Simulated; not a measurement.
With PBE in a plane-wave PAW code, ZrRu in the CsCl type structure (Pm-3m) relaxes to a = 3.270 Å. Its formation energy from the elements is -0.65 eV/atom, with no fitted shifts.

Electronic character: metallic (no gap).

The bulk modulus is 184 GPa.

Measured, for comparison: ΔH_f (eV/atom) -0.71 [room temperature; 298 K; as given in Amanda Wang, Ryan Kingsbury, Matthew McDermott et al., Scientific Reports (2021), doi:10.1038/s41598-021-94550-5] against -0.65. The calculation is for a static lattice.

The workflow started from an entry of the Crystallography Open Database (COD). Its standing as an ambient phase is unchecked. The PBE relaxation kept the symmetry of its start; whether a distortion lowers the energy is not shown. The run is not spin-polarised. The references are the lowest solids computed at this level, not always the standard phases. Scalar-relativistic: spin–orbit coupling is off unless named, which matters more the heavier the elements.

Potentials: the later of the program's two PAW sets.
